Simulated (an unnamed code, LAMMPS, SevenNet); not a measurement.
**Bulk modulus B0 of rock-salt KI: levels of theory against measurement**

Reference value: 12.7 GPa (measured, 4 K, zero-point motion not removed; as tabulated in Doll and Stoll (1998), arXiv:cond-mat/9801031).

```
level (code)                                                     value (GPa)  cell (Å³/atom)
---------------------------------------------------------------  -----------  --------------
ionic model catlow1977 (shell model, LAMMPS)                            14.7           41.88
ionic model joung2008 (rigid ions, set for SPC/E water, LAMMPS)         19.7           42.95
SevenNet-0                                                              11.2           46.64
LDA (unnamed code)                                                             ___           39.61
PBE (unnamed code)                                                            10.6           46.31
PBE+SOC (unnamed code)                                                        10.5           46.37
PBEsol (unnamed code)                                                         12.2           43.00
PBEsol+SOC (unnamed code)                                                     12.1           43.05
r²SCAN (unnamed code)                                                         12.4           44.60
r²SCAN+SOC (unnamed code)                                                     12.3           44.63
HSE06 (unnamed code)                                                          11.1           45.57
PBE0 (unnamed code)                                                           11.1           45.50
```

Task: Fill in the missing entries.

Result: 
- LDA (unnamed code), value (GPa): 16.0

Differences against the reference: ionic model catlow1977 +15.7 %, ionic model joung2008 +55 %, SevenNet-0 -11.8 %, LDA +26 %, PBE -16.5 %, PBE+SOC -17.3 %, PBEsol -3.9 %, PBEsol+SOC -4.7 %, r²SCAN -2.4 %, r²SCAN+SOC -3.1 %, HSE06 -12.6 %, PBE0 -12.6 %.

Leaving aside ionic model catlow1977 (such potentials are often fitted to it), ionic model joung2008 (such potentials are often fitted to it): Once the reference is moved by up to 5.3 % (a margin picked here for doubts on the reference and the settings, and for temperature and zero-point motion) and values within 1.7 % count as equal, the nearest can be r²SCAN (-2.4 %), r²SCAN+SOC (-3.1 %), PBEsol (-3.9 %) or PBEsol+SOC (-4.7 %). By the same margin the farthest can be LDA (+26 %), PBE+SOC (-17.3 %) or PBE (-16.5 %).

The reference isn't brought to a static lattice, while the calculations are for one, so the differences are not the levels' errors alone.  Each level is taken at its own relaxed cell. Cutoffs and k meshes differ between the levels. The unnamed code's density-functional and Hartree–Fock values are scalar-relativistic unless marked +SOC, with PAW data made under PBE.

Empirical potentials (ionic model catlow1977, ionic model joung2008) are fitted to chosen data: where that held the value shown, agreement is built in, and what lay outside the fit can be far off. Machine-learned potentials (SevenNet-0) are trained on DFT data: a solid inside that data is no test of them.

Differences are worked out from the printed values.
